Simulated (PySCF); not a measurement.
# CAM-B3LYP/cc-pVTZ run of F2 (fluorine)

What is the vertical ionisation energy of F2 (fluorine) at CAM-B3LYP/cc-pVTZ? The job is set up through a Python script.

Program for the calculation: PySCF 2.14.0.

1 further run of the same task is left out (set aside as unsound or not needed). Runs told in other sessions of the task aren't counted.

**The experiment to reproduce.**

From NIST CCCBDB; in doubt, as an older value, an estimate or one at odds with other calculations, for the gas: vertical ionisation energy 15.7 eV.

The results are compared with them further down.

## 1. The structure to begin with

The species is F2 (2 atoms), meant as a singlet with charge 0. As SMILES, `FF`. The coordinates come from a PBE0-D4/def2-TZVP relaxation.

Bond lengths: F1–F2 1.376 Å.

## 2. A single-point energy at CAM-B3LYP/cc-pVTZ

Contents of input.py:

```python
from pyscf import gto, dft

mol = gto.M(
    atom='F -0.583900 0.212400 -0.295000; F 0.583900 -0.212400 0.295000',
    spin=0,
    basis='cc-pvtz',
    max_memory=1860,
    verbose=3,
)

ks = dft.RKS(mol)
ks.xc = 'cam-b3lyp'
ks.grids.level = 5
ks.conv_tol = 1e-10
ks.kernel()
if not ks.converged:
    ks = ks.newton().run(ks.mo_coeff, ks.mo_occ)

etot = ks.e_tot
print(f'total energy: {etot:.8f} hartree')
```

On the command line:

```
$ OMP_NUM_THREADS=1 python input.py
```

Standard output:

```text
<dir> SyntaxWarning: invalid escape sequence '\W'
  S = {(paw_set(r)[0], bool(re.search(r"spin_orbit\W+true|paw_fr", str((r.get("files") or {}).get("input") or "")) or re.search("(?i)spin.orbit\W+(value\W+)?(true|yes)|value\W+spin-orbit", json.dumps(r.get("inputs"), default=str)))) for r in records}
converged SCF energy = -199.539952847874
total energy: -199.53995285 hartree
```

Run time: 3.6 s. Hardware: 1 thread of Arm Neoverse V1, shared host; peak memory 0.29 GiB.

## 3. The doublet cation, same level

Contents of job.py:

```python
from pyscf import gto, dft

molecule = gto.M(
    atom='''
F       -0.583900       0.212400      -0.295000
F        0.583900      -0.212400       0.295000
''',
    charge=1,
    max_memory=1860,
    spin=1,
    basis='cc-pvtz',
    verbose=3,
)

mf = dft.UKS(molecule, xc='cam-b3lyp')
mf.grids.level = 5
mf.conv_tol = 1e-10
mf.kernel()
if not mf.converged:
    mf = mf.newton().run(mf.mo_coeff, mf.mo_occ)

etot = mf.e_tot
print('Final energy', etot)
```

On the command line:

```
$ OMP_NUM_THREADS=1 python job.py
```

Standard output:

```text
<dir> SyntaxWarning: invalid escape sequence '\W'
  S = {(paw_set(r)[0], bool(re.search(r"spin_orbit\W+true|paw_fr", str((r.get("files") or {}).get("input") or "")) or re.search("(?i)spin.orbit\W+(value\W+)?(true|yes)|value\W+spin-orbit", json.dumps(r.get("inputs"), default=str)))) for r in records}

converged SCF energy = -198.957409476356  <S^2> = 0.75320207  2S+1 = 2.0031995
Final energy -198.95740947635562
```

Run time: 6.6 s. Hardware: 1 thread of Arm Neoverse V1, shared host; peak memory 0.3 GiB.

## 4. What came out

Level: CAM-B3LYP/cc-pVTZ.

| quantity | value |
| --- | --- |
| singlet F2: total energy | -199.53995 Eh |
| singlet F2: dipole moment | 0.00 D |
| singlet F2: HOMO energy | -13.09 eV |
| singlet F2: LUMO energy | -1.79 eV |
| singlet F2: HOMO–LUMO gap | 11.29 eV |
| doublet cation: total energy | -198.95741 Eh |
| doublet cation: HOMO energy (highest over α and β) | -25.92 eV |
| doublet cation: LUMO energy (lowest over α and β) | -18.66 eV |
| doublet cation: ⟨S²⟩ | 0.753 |
| vertical ionisation energy (to the doublet cation) | 15.852 eV |

**Reading.** Removing an electron at fixed nuclei costs 15.85 eV (1529 kJ/mol). The negative HOMO energy of the first species, 13.09 eV, lies 2.76 eV below that difference. The measured vertical value is 15.70 eV (NIST CCCBDB; in doubt, as an older value, an estimate or one at odds with other calculations): this level is 0.15 eV (1.0 %) too high.
